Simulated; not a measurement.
# CHAl (singlet): correlated methods under varied settings at angle C2–Al1–H3 = 123.4°

What do other methods and options give for CHAl (singlet) at this geometry, and how long do they take?

The runs use an electronic-structure code, Gaussian basis; the settings change from run to run.

16 further runs of the same task are left out: 1 for a mislabelled method, 2 for a known fault of the program, 11 that didn't finish, 2 set aside as unsound or not needed.

## (1) The system

The geometry derives from a PBE0/def2-TZVP stationary point (not a proven minimum). One angle is set to the value named; bond lengths are kept.

3 atoms, charge 0, spin multiplicity 1.

Atoms are counted from 1 here; the program's logs count them from 0.

Bond lengths: Al1–C2 1.924 Å, Al1–H3 1.591 Å. Angles: C2–Al1–H3 123.4°.

## (2) MP2 on RHF/6-31G

in.yaml reads:

```yaml
crystal:
  periodic: [false, false, false]
  atoms:
    - {symbol: Al, position_ang: [-0.292827, 0.000000, 0.473237]}
    - {symbol: C, position_ang: [0.619095, 0.000000, -1.220387]}
    - {symbol: H, position_ang: [0.461500, 0.000000, 1.874174]}
basis:
  gaussian: {orbitals: 6-31G}
magnetization: {spin_polarized: false}
correlation: {method: mp2, electrons: outside_noble_gas}
```

Command:

```sh
$ dft run in.yaml --threads 1 --pin off --events-out ev --progress --plain --max-ram 2393MiB
```

Standard output:

```text
Functional definition: HF
  name "HF"
  cite "Fock, Z. Phys. 61, 126 (1930) doi:10.1007/BF01340294"
  parent pbe
  exchange = exact_x
  correlation = 0
297 factors; integrals over basis functions are off by at most 1.5e-4 eV
mean field evaluation 1: about -7619.8454 eV, gradient 1.0e1 eV
mean field evaluation 2: about -7619.8472 eV, gradient 1.0e1 eV
mean field evaluation 4: about -7620.4085 eV, gradient 1.9e0 eV
mean field evaluation 8: about -7620.4295 eV, gradient 2.0e-3 eV
mean field evaluation 16: about -7620.5674 eV, gradient 1.0e0 eV
mean field evaluation 32: about -7620.4264 eV, gradient 5.5e-1 eV
mean field evaluation 64: about -7617.3723 eV, gradient 2.6e1 eV
mean field evaluation 96: about -7620.6642 eV, gradient 2.6e-1 eV
mean field -7620.67501952 eV, -280.0546414882 hartree, gradient 1.4e-6 eV, S^2 0.000000; 8 other end points of the search recorded, 0 dependent functions left out; unrestricted orbitals would lower it
mean field evaluation 128: about -7620.9956 eV, gradient 4.5e0 eV
unrestricted determinant -7622.60477395 eV, -280.1255586557 hartree, S^2 1.6354
6 core orbitals not correlated: weight in the atoms' cores, before any rotation towards them, 1.000 or more for the frozen orbitals, at most 0.000 for the correlated occupied ones
reference -7620.67501952 eV, -280.0546414882 hartree; 4, 4 occupied and 14, 14 virtual orbitals, 297 factors
second order -2.89917376 eV of doubles, -0.00000000 eV of singles
Total energy: -7623.57419328 eV, -280.1611841589 hartree
```

Run time: 0.27 s. Hardware: 1 thread of Arm Neoverse V2, shared host.

## (3) CCSD/6-31G

in.yaml: that of step 2 with these lines changed.

```diff
@@ -9,2 +9,3 @@
 magnetization: {spin_polarized: false}
-correlation: {method: mp2, electrons: outside_noble_gas}
+hamiltonian: {xc: {name: r2SCAN}}
+correlation: {method: ccsd, electrons: all, diis_vectors: 12}
```

Same command.

Standard output:

```text
Functional definition: r2SCAN
  name "r2SCAN"
  cite "Furness, Kaplan, Ning, Perdew & Sun, J. Phys. Chem. Lett. 11, 8208 (2020) doi:10.1021/acs.jpclett.0c02405"
  cite "Furness, Kaplan, Ning, Perdew & Sun, J. Phys. Chem. Lett. 11, 9248 (2020) doi:10.1021/acs.jpclett.0c03077"
  parent r2scan
  parameter k0 = 0.174
  parameter k1 = 0.065
  parameter a1 = 4.9479
  exchange = r2scan_x(k0 = k0, k1 = k1, a1 = a1)
  correlation = r2scan_c
297 factors; integrals over basis functions are off by at most 1.5e-4 eV
mean field evaluation 1: about -7634.7759 eV, gradient 3.5e1 eV
mean field evaluation 2: about -7634.7736 eV, gradient 3.5e1 eV
mean field evaluation 4: about -7638.7663 eV, gradient 1.3e1 eV
mean field evaluation 8: about -7639.6379 eV, gradient 8.5e0 eV
mean field evaluation 16: about -7639.9968 eV, gradient 2.0e0 eV
mean field evaluation 32: about -7639.8322 eV, gradient 2.6e-4 eV
mean field evaluation 64: about -7631.8602 eV, gradient 1.0e1 eV
mean field -7640.02171793 eV, -280.7656195412 hartree, gradient 1.2e-6 eV, S^2 0.000000; 6 other end points of the search recorded, 0 dependent functions left out; unrestricted orbitals would lower it
mean field evaluation 96: about -7621.5337 eV, gradient 2.5e0 eV
unrestricted determinant -7622.60477395 eV, -280.1255586558 hartree, S^2 1.6354
reference -7620.03271606 eV, -280.0310372715 hartree; 10, 10 occupied and 14, 14 virtual orbitals, 297 factors
second order -4.19581393 eV of doubles, -0.30900381 eV of singles
cycle   1  -4.07304147 eV  change    4.2e-1 eV  update   1.8e-1
cycle   2  -4.44689460 eV  change   -3.7e-1 eV  update   8.3e-2
cycle   3  -4.63119667 eV  change   -1.8e-1 eV  update   3.5e-2
cycle   4  -4.65453824 eV  change   -2.3e-2 eV  update   1.5e-2
cycle   5  -4.67364852 eV  change   -1.9e-2 eV  update   8.8e-3
cycle   6  -4.67462919 eV  change   -9.8e-4 eV  update   4.6e-3
cycle   7  -4.67205115 eV  change    2.6e-3 eV  update   2.7e-3
cycle   8  -4.67333647 eV  change   -1.3e-3 eV  update   1.8e-3
cycle   9  -4.67310148 eV  change    2.3e-4 eV  update   1.1e-3
cycle  10  -4.67217947 eV  change    9.2e-4 eV  update   7.5e-4
cycle  11  -4.67287029 eV  change   -6.9e-4 eV  update   5.1e-4
cycle  12  -4.67277275 eV  change    9.8e-5 eV  update   2.4e-4
cycle  13  -4.67263422 eV  change    1.4e-4 eV  update   1.1e-4
cycle  14  -4.67271941 eV  change   -8.5e-5 eV  update   6.3e-5
cycle  15  -4.67272565 eV  change   -6.2e-6 eV  update   3.2e-5
cycle  16  -4.67272530 eV  change    3.5e-7 eV  update   2.0e-5
WARN: the results are in doubt because among natural orbitals full CI differs from the method by -0.138 eV
Total energy: -7624.70544136 eV, -280.2027567590 hartree
In doubt: among natural orbitals full CI differs from the method by -0.138 eV
```

Wall time 3.2 s (1 thread of Arm Neoverse V2, shared host).

From the report: correlation -4.6727 eV; T1 0.015; largest double amplitude 0.18. The orbitals are Kohn-Sham ones, so correlation energy and T1 don't compare with those on Hartree-Fock orbitals. The program marks this result as in doubt; its last lines say why.

## (4) MRCISD+Q(relaxed)(8,6)/6-31G

in.yaml: that of step 3 with these lines changed.

```diff
@@ -8,4 +8,3 @@
   gaussian: {orbitals: 6-31G}
-magnetization: {spin_polarized: false}
-hamiltonian: {xc: {name: r2SCAN}}
-correlation: {method: ccsd, electrons: all, diis_vectors: 12}
+correlation: {method: fic_mrcisd_q_relaxed, electrons: all, active_space: {window: {electrons: 8, orbitals: 6}, states: [{multiplicity: 1, weights: [1, 1, 1, 1]}]}}
+accuracy: high
```

Same command.

Standard output:

```text
Functional definition: HF
  name "HF"
  cite "Fock, Z. Phys. 61, 126 (1930) doi:10.1007/BF01340294"
  parent pbe
  exchange = exact_x
  correlation = 0
539 factors; integrals over basis functions are off by at most 2.9e-9 eV
mean field evaluation 1: about -7619.8446 eV, gradient 1.0e1 eV
mean field evaluation 2: about -7619.8470 eV, gradient 1.0e1 eV
mean field evaluation 4: about -7620.4087 eV, gradient 1.9e0 eV
mean field evaluation 8: about -7620.4296 eV, gradient 2.0e-3 eV
mean field evaluation 16: about -7620.4578 eV, gradient 5.3e-1 eV
mean field evaluation 32: about -7604.4635 eV, gradient 3.9e1 eV
mean field evaluation 64: about -7620.4296 eV, gradient 4.6e-2 eV
mean field evaluation 96: about -7605.0602 eV, gradient 1.7e1 eV
mean field evaluation 128: about -7620.4295 eV, gradient 2.2e-2 eV
mean field -7620.67512358 eV, -280.0546453124 hartree, gradient 1.6e-8 eV, S^2 0.000000; 8 other end points of the search recorded, 0 dependent functions left out; unrestricted orbitals would lower it
reference -7620.67512358 eV, -280.0546453124 hartree; 10, 10 occupied and 14, 14 virtual orbitals, 539 factors
state -7622.46635599 eV, -280.1204718894 hartree
state -7622.42729641 eV, -280.1190364762 hartree
state -7621.90730999 eV, -280.0999273278 hartree
state -7621.36586749 eV, -280.0800296830 hartree
contracted CI cycle   1: correlation -0.00000000 eV, -0.0000000000 hartree, residual 1.12e1 eV
contracted CI cycle   2: correlation -2.09527236 eV, -0.0769998389 hartree, residual 3.08e0 eV
contracted CI cycle   3: correlation -2.25522672 eV, -0.0828780534 hartree, residual 1.48e0 eV
contracted CI cycle   4: correlation -2.29972134 eV, -0.0845132005 hartree, residual 6.35e-1 eV
contracted CI cycle   5: correlation -2.30807199 eV, -0.0848200811 hartree, residual 3.02e-1 eV
contracted CI cycle   6: correlation -2.31082623 eV, -0.0849212977 hartree, residual 2.22e-1 eV
contracted CI cycle   7: correlation -2.31268716 eV, -0.0849896856 hartree, residual 1.84e-1 eV
contracted CI cycle   8: correlation -2.31409758 eV, -0.0850415176 hartree, residual 1.62e-1 eV
contracted CI cycle   9: correlation -2.31482908 eV, -0.0850683996 hartree, residual 9.43e-2 eV
contracted CI cycle  10: correlation -2.31504932 eV, -0.0850764933 hartree, residual 5.10e-2 eV
contracted CI cycle  11: correlation -2.31509868 eV, -0.0850783073 hartree, residual 2.43e-2 eV
contracted CI cycle  12: correlation -2.31510943 eV, -0.0850787024 hartree, residual 1.16e-2 eV
contracted CI cycle  13: correlation -2.31511214 eV, -0.0850788020 hartree, residual 4.57e-3 eV
contracted CI cycle  14: correlation -2.31511263 eV, -0.0850788199 hartree, residual 2.46e-3 eV
contracted CI cycle  15: correlation -2.31511278 eV, -0.0850788254 hartree, residual 1.32e-3 eV
contracted CI cycle  16: correlation -2.31511282 eV, -0.0850788271 hartree, residual 6.63e-4 eV
contracted CI cycle  17: correlation -2.31511284 eV, -0.0850788275 hartree, residual 3.49e-4 eV
contracted CI cycle  18: correlation -2.31511284 eV, -0.0850788276 hartree, residual 2.10e-4 eV
contracted CI cycle  19: correlation -2.31511284 eV, -0.0850788277 hartree, residual 1.17e-4 eV
contracted CI cycle  20: correlation -2.31511284 eV, -0.0850788277 hartree, residual 6.28e-5 eV
contracted CI cycle  21: correlation -2.31511284 eV, -0.0850788277 hartree, residual 3.06e-5 eV
contracted CI cycle  22: correlation -2.31511284 eV, -0.0850788277 hartree, residual 1.54e-5 eV
contracted CI cycle  23: correlation -2.31511284 eV, -0.0850788277 hartree, residual 7.90e-6 eV
contracted CI cycle  24: correlation -2.31511284 eV, -0.0850788277 hartree, residual 4.10e-6 eV
contracted CI cycle  25: correlation -2.31511284 eV, -0.0850788277 hartree, residual 2.24e-6 eV
state -7622.46635599 eV, -280.1204718894 hartree; corrected -7624.95710986 eV, -280.2120054057 hartree
contracted CI cycle   1: correlation 0.00000000 eV, 0.0000000000 hartree, residual 1.12e1 eV
contracted CI cycle   2: correlation -2.13233028 eV, -0.0783616924 hartree, residual 3.15e0 eV
contracted CI cycle   3: correlation -2.31117851 eV, -0.0849342436 hartree, residual 1.68e0 eV
contracted CI cycle   4: correlation -2.37248027 eV, -0.0871870417 hartree, residual 7.79e-1 eV
contracted CI cycle   5: correlation -2.38376966 eV, -0.0876019193 hartree, residual 4.33e-1 eV
contracted CI cycle   6: correlation -2.38790820 eV, -0.0877540078 hartree, residual 2.36e-1 eV
contracted CI cycle   7: correlation -2.38927887 eV, -0.0878043788 hartree, residual 1.48e-1 eV
contracted CI cycle   8: correlation -2.38984390 eV, -0.0878251433 hartree, residual 7.81e-2 eV
contracted CI cycle   9: correlation -2.38998811 eV, -0.0878304431 hartree, residual 4.47e-2 eV
contracted CI cycle  10: correlation -2.39003624 eV, -0.0878322117 hartree, residual 2.15e-2 eV
contracted CI cycle  11: correlation -2.39004727 eV, -0.0878326172 hartree, residual 9.30e-3 eV
contracted CI cycle  12: correlation -2.39004933 eV, -0.0878326929 hartree, residual 4.68e-3 eV
contracted CI cycle  13: correlation -2.39004984 eV, -0.0878327117 hartree, residual 2.18e-3 eV
contracted CI cycle  14: correlation -2.39004995 eV, -0.0878327155 hartree, residual 1.20e-3 eV
contracted CI cycle  15: correlation -2.39004998 eV, -0.0878327166 hartree, residual 6.45e-4 eV
contracted CI cycle  16: correlation -2.39004999 eV, -0.0878327169 hartree, residual 3.08e-4 eV
contracted CI cycle  17: correlation -2.39004999 eV, -0.0878327170 hartree, residual 1.48e-4 eV
contracted CI cycle  18: correlation -2.39004999 eV, -0.0878327170 hartree, residual 7.53e-5 eV
contracted CI cycle  19: correlation -2.39004999 eV, -0.0878327170 hartree, residual 3.92e-5 eV
contracted CI cycle  20: correlation -2.39004999 eV, -0.0878327170 hartree, residual 2.25e-5 eV
contracted CI cycle  21: correlation -2.39004999 eV, -0.0878327170 hartree, residual 1.16e-5 eV
contracted CI cycle  22: correlation -2.39004999 eV, -0.0878327170 hartree, residual 5.38e-6 eV
contracted CI cycle  23: correlation -2.39004999 eV, -0.0878327170 hartree, residual 2.32e-6 eV
state -7622.42729641 eV, -280.1190364762 hartree; corrected -7625.04131180 eV, -280.2150997698 hartree
contracted CI cycle   1: correlation 0.00000000 eV, 0.0000000000 hartree, residual 1.14e1 eV
contracted CI cycle   2: correlation -2.30418579 eV, -0.0846772658 hartree, residual 3.44e0 eV
contracted CI cycle   3: correlation -2.57273409 eV, -0.0945462338 hartree, residual 2.01e0 eV
contracted CI cycle   4: correlation -2.67186278 eV, -0.0981891461 hartree, residual 1.10e0 eV
contracted CI cycle   5: correlation -2.70261729 eV, -0.0993193536 hartree, residual 6.87e-1 eV
contracted CI cycle   6: correlation -2.71523012 eV, -0.0997828665 hartree, residual 3.80e-1 eV
contracted CI cycle   7: correlation -2.71956032 eV, -0.0999419984 hartree, residual 2.75e-1 eV
contracted CI cycle   8: correlation -2.72245253 eV, -0.1000482852 hartree, residual 2.20e-1 eV
contracted CI cycle   9: correlation -2.72437008 eV, -0.1001187537 hartree, residual 1.89e-1 eV
contracted CI cycle  10: correlation -2.72551947 eV, -0.1001609931 hartree, residual 1.25e-1 eV
contracted CI cycle  11: correlation -2.72589413 eV, -0.1001747618 hartree, residual 7.15e-2 eV
contracted CI cycle  12: correlation -2.72603204 eV, -0.1001798297 hartree, residual 3.51e-2 eV
contracted CI cycle  13: correlation -2.72606338 eV, -0.1001809814 hartree, residual 1.69e-2 eV
contracted CI cycle  14: correlation -2.72607262 eV, -0.1001813210 hartree, residual 1.08e-2 eV
contracted CI cycle  15: correlation -2.72607558 eV, -0.1001814297 hartree, residual 5.78e-3 eV
contracted CI cycle  16: correlation -2.72607641 eV, -0.1001814603 hartree, residual 3.11e-3 eV
contracted CI cycle  17: correlation -2.72607666 eV, -0.1001814693 hartree, residual 1.80e-3 eV
contracted CI cycle  18: correlation -2.72607675 eV, -0.1001814727 hartree, residual 1.14e-3 eV
contracted CI cycle  19: correlation -2.72607678 eV, -0.1001814740 hartree, residual 6.58e-4 eV
contracted CI cycle  20: correlation -2.72607680 eV, -0.1001814744 hartree, residual 3.90e-4 eV
contracted CI cycle  21: correlation -2.72607680 eV, -0.1001814745 hartree, residual 1.93e-4 eV
contracted CI cycle  22: correlation -2.72607680 eV, -0.1001814746 hartree, residual 9.58e-5 eV
contracted CI cycle  23: correlation -2.72607680 eV, -0.1001814746 hartree, residual 4.62e-5 eV
contracted CI cycle  24: correlation -2.72607680 eV, -0.1001814746 hartree, residual 2.37e-5 eV
contracted CI cycle  25: correlation -2.72607680 eV, -0.1001814746 hartree, residual 1.49e-5 eV
contracted CI cycle  26: correlation -2.72607680 eV, -0.1001814746 hartree, residual 1.26e-5 eV
contracted CI cycle  27: correlation -2.72607680 eV, -0.1001814746 hartree, residual 9.53e-6 eV
contracted CI cycle  28: correlation -2.72607680 eV, -0.1001814746 hartree, residual 7.81e-6 eV
contracted CI cycle  29: correlation -2.72607680 eV, -0.1001814746 hartree, residual 4.71e-6 eV
state -7621.90730999 eV, -280.0999273278 hartree; corrected -7625.04905175 eV, -280.2153842080 hartree
contracted CI cycle   1: correlation 0.00000000 eV, 0.0000000000 hartree, residual 1.12e1 eV
contracted CI cycle   2: correlation -2.17613585 eV, -0.0799715174 hartree, residual 3.09e0 eV
contracted CI cycle   3: correlation -2.33552224 eV, -0.0858288591 hartree, residual 1.55e0 eV
contracted CI cycle   4: correlation -2.40057532 eV, -0.0882195159 hartree, residual 9.83e-1 eV
contracted CI cycle   5: correlation -2.42624307 eV, -0.0891627883 hartree, residual 8.14e-1 eV
contracted CI cycle   6: correlation -2.45449748 eV, -0.0902011187 hartree, residual 9.76e-1 eV
contracted CI cycle   7: correlation -2.50680347 eV, -0.0921233282 hartree, residual 1.24e0 eV
contracted CI cycle   8: correlation -2.20137773 eV, -0.0808991394 hartree, residual 2.58e0 eV
contracted CI cycle   9: correlation -2.28211752 eV, -0.0838662721 hartree, residual 8.46e-1 eV
contracted CI cycle  10: correlation -2.30042901 eV, -0.0845392069 hartree, residual 5.55e-1 eV
contracted CI cycle  11: correlation -2.30564403 eV, -0.0847308552 hartree, residual 2.81e-1 eV
contracted CI cycle  12: correlation -2.30750902 eV, -0.0847993924 hartree, residual 2.03e-1 eV
contracted CI cycle  13: correlation -2.30871293 eV, -0.0848436351 hartree, residual 1.40e-1 eV
contracted CI cycle  14: correlation -2.30935155 eV, -0.0848671042 hartree, residual 1.20e-1 eV
contracted CI cycle  15: correlation -2.31057386 eV, -0.0849120231 hartree, residual 2.64e-1 eV
contracted CI cycle  16: correlation -2.30082250 eV, -0.0845536672 hartree, residual 7.91e-1 eV
contracted CI cycle  17: correlation -2.30660863 eV, -0.0847663036 hartree, residual 1.60e-1 eV
contracted CI cycle  18: correlation -2.30728081 eV, -0.0847910058 hartree, residual 9.58e-2 eV
contracted CI cycle  19: correlation -2.30754421 eV, -0.0848006855 hartree, residual 6.21e-2 eV
contracted CI cycle  20: correlation -2.30764275 eV, -0.0848043068 hartree, residual 3.99e-2 eV
contracted CI cycle  21: correlation -2.30767181 eV, -0.0848053747 hartree, residual 1.94e-2 eV
contracted CI cycle  22: correlation -2.30768041 eV, -0.0848056907 hartree, residual 1.29e-2 eV
contracted CI cycle  23: correlation -2.30768758 eV, -0.0848059544 hartree, residual 1.41e-2 eV
contracted CI cycle  24: correlation -2.30770762 eV, -0.0848066908 hartree, residual 3.73e-2 eV
contracted CI cycle  25: correlation -2.30761738 eV, -0.0848033745 hartree, residual 5.78e-2 eV
contracted CI cycle  26: correlation -2.30765595 eV, -0.0848047918 hartree, residual 1.51e-2 eV
contracted CI cycle  27: correlation -2.30766098 eV, -0.0848049768 hartree, residual 7.02e-3 eV
contracted CI cycle  28: correlation -2.30766223 eV, -0.0848050228 hartree, residual 4.08e-3 eV
contracted CI cycle  29: correlation -2.30766263 eV, -0.0848050373 hartree, residual 2.17e-3 eV
contracted CI cycle  30: correlation -2.30766278 eV, -0.0848050430 hartree, residual 1.72e-3 eV
contracted CI cycle  31: correlation -2.30766289 eV, -0.0848050472 hartree, residual 1.66e-3 eV
contracted CI cycle  32: correlation -2.30766302 eV, -0.0848050517 hartree, residual 2.23e-3 eV
contracted CI cycle  33: correlation -2.30766339 eV, -0.0848050652 hartree, residual 4.65e-3 eV
contracted CI cycle  34: correlation -2.30766227 eV, -0.0848050244 hartree, residual 5.26e-3 eV
contracted CI cycle  35: correlation -2.30766262 eV, -0.0848050371 hartree, residual 1.74e-3 eV
contracted CI cycle  36: correlation -2.30766268 eV, -0.0848050393 hartree, residual 9.17e-4 eV
contracted CI cycle  37: correlation -2.30766270 eV, -0.0848050399 hartree, residual 4.03e-4 eV
contracted CI cycle  38: correlation -2.30766270 eV, -0.0848050401 hartree, residual 2.18e-4 eV
contracted CI cycle  39: correlation -2.30766270 eV, -0.0848050401 hartree, residual 1.38e-4 eV
contracted CI cycle  40: correlation -2.30766270 eV, -0.0848050401 hartree, residual 1.40e-4 eV
contracted CI cycle  41: correlation -2.30766270 eV, -0.0848050402 hartree, residual 2.73e-4 eV
contracted CI cycle  42: correlation -2.30766267 eV, -0.0848050389 hartree, residual 3.86e-3 eV
contracted CI cycle  43: correlation -2.30766270 eV, -0.0848050400 hartree, residual 1.92e-4 eV
contracted CI cycle  44: correlation -2.30766270 eV, -0.0848050400 hartree, residual 8.73e-5 eV
contracted CI cycle  45: correlation -2.30766270 eV, -0.0848050401 hartree, residual 4.53e-5 eV
contracted CI cycle  46: correlation -2.30766270 eV, -0.0848050401 hartree, residual 3.78e-5 eV
contracted CI cycle  47: correlation -2.30766270 eV, -0.0848050401 hartree, residual 2.46e-5 eV
contracted CI cycle  48: correlation -2.30766270 eV, -0.0848050401 hartree, residual 1.90e-5 eV
contracted CI cycle  49: correlation -2.30766270 eV, -0.0848050401 hartree, residual 1.46e-5 eV
contracted CI cycle  50: correlation -2.30766270 eV, -0.0848050401 hartree, residual 2.38e-5 eV
contracted CI cycle  51: correlation -2.30766270 eV, -0.0848050401 hartree, residual 2.57e-4 eV
contracted CI cycle  52: correlation -2.30766270 eV, -0.0848050401 hartree, residual 3.04e-5 eV
contracted CI cycle  53: correlation -2.30766270 eV, -0.0848050401 hartree, residual 1.18e-5 eV
contracted CI cycle  54: correlation -2.30766270 eV, -0.0848050401 hartree, residual 5.53e-6 eV
contracted CI cycle  55: correlation -2.30766270 eV, -0.0848050401 hartree, residual 2.81e-6 eV
state -7621.36586749 eV, -280.0800296830 hartree; corrected -7623.83706422 eV, -280.1708444878 hartree
Total energy: -7624.72113441 eV, -280.2033334678 hartree
```

Run time: 4.4 s. Hardware: 1 thread of Arm Neoverse V2, shared host.

From the report: 125 determinants; active occupations (of the averaged states) 2.00, 1.98, 1.65, 1.05, 1.01, 0.31.

## (5) All runs side by side

Where basis and cores are those of an earlier FCI/6-31G run (-7625.0120 eV), and the state is the same kind, the miss against it is given. † marks a result that the program doubts.

| level | correlated | functions | energy (eV) | from FCI (meV) | time |
| --- | --- | --- | --- | --- | --- |
| MP2 on RHF/6-31G | outside noble gas | 24 | -7623.5742 | 1437.8 | 0.27 s |
| CCSD/6-31G (on r2SCAN orbitals) † | all | 24 | -7624.7054 |  | 3.2 s |
| MRCISD+Q(relaxed)(8,6)/6-31G (mean of several states) | all | 24 | -7624.7211 |  | 4.4 s |

## (6) Outcome

| quantity | value |
| --- | --- |
| runs | 3 |
| quickest | MP2 on RHF/6-31G, 0.27 s |
| slowest | MRCISD+Q(relaxed)(8,6)/6-31G (mean of several states), 4.4 s |

Total energies in different bases, with other cores or another treatment of relativity can't be set against each other. MRCISD+Q(relaxed)(8,6)/6-31G (mean of several states) took 16 times as long as MP2 on RHF/6-31G; the jobs differ in more than the method.
